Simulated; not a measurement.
## Ladder of methods for the band gap of pyrite PtSb2

Reference value: 0.11 eV (measured, low temperature, zero-point motion not removed; as tabulated in Saeed et al. (2013), arXiv:1402.4256).

```
level (code)              value (eV)
-------------------  ---------------
LDA+SOC                0.00
PBE+SOC                0.00
PBEsol+SOC             0.00
r²SCAN+SOC       (withheld)
HSE06+SOC   0.17 (indirect)
```

Q: Some entries are withheld; supply them.

A: 
- r²SCAN+SOC, value (eV): 0.05 (indirect)

Differences against the reference: LDA+SOC -0.11 eV, PBE+SOC -0.11 eV, PBEsol+SOC -0.11 eV, r²SCAN+SOC -0.06 eV. HSE06+SOC is left out: its gap is read off a coarse 4×4×4 k mesh, which can miss the band edges, so 0.17 eV is an upper bound for that level.

The reference is too small against the doubts on it for a ranking. No gap at all, against the measurement: LDA+SOC, PBE+SOC, PBEsol+SOC.

Density-functional gaps are differences of (generalised) Kohn–Sham levels of a static lattice; semilocal ones lie below quasiparticle gaps as a rule. Measured gaps hold zero-point and thermal shifts unless a correction is named. A gap of zero means that the bands touch or overlap; how far they overlap is not shown.  The LDA, PBE, PBEsol and r²SCAN values are at a cubic cell of 6.44 Å with atoms relaxed with PBEsol; the HSE06 value is at a published cell of 6.4423 Å with slightly different atomic positions. Cutoffs and k meshes differ between the levels. The program's density-functional and Hartree–Fock values are scalar-relativistic unless marked +SOC, with PAW data made under PBE.

Differences are worked out from the printed values.
